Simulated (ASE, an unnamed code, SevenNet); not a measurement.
How well does each level of theory give the elastic constant C11 of fcc Al?

Reference value: 114 GPa (measured, 0 K, low-temperature values given for 0 K; zero-point effects included; as tabulated in Li et al. (2021), arXiv:2102.01972).

Task: What do EMT, SevenNet-0, LDA, PBE, PBEsol, r²SCAN give, and how far is each from the reference?

Result: 
```csv
level (code),value (GPa),cell (Å³/atom),difference (%)
EMT (ASE),53.3,15.93,-53
SevenNet-0 (SevenNet),107,16.46,-6.1
LDA (unnamed code),115,15.79,+0.9
PBE (unnamed code),105,16.48,-7.9
PBEsol (unnamed code),112,16.17,-1.8
r²SCAN (unnamed code),132,15.90,+15.8
```

Leaving aside EMT, which can be fitted to such values or carry a doubt: Nearest, and too close to rank with a margin of 5.0 % (twice that across the reference) picked here for doubts on the reference and the settings, and for temperature and zero-point motion: LDA (+0.9 %), PBEsol (-1.8 %), SevenNet-0 (-6.1 %), PBE (-7.9 %). r²SCAN (+15.8 %) misses by most. Within 10 %: SevenNet-0, LDA, PBE, PBEsol.

The reference has no zero-point or thermal correction, while the calculations are for a static lattice, so the differences are not the levels' errors alone.  Each level is taken at its own relaxed cell. Cutoffs differ between the levels. The unnamed code's density-functional and Hartree–Fock values are scalar-relativistic unless marked +SOC, with PAW data made under PBE.

Empirical potentials (EMT) are fitted to chosen data, which need not cover the solid at hand: agreement can be built in, and what lay outside the fit can be far off. Machine-learned potentials (SevenNet-0) are trained on DFT data, which may include these solids.

Differences are worked out from the printed values.

The unnamed code is a quantum-chemistry and plane-wave program.
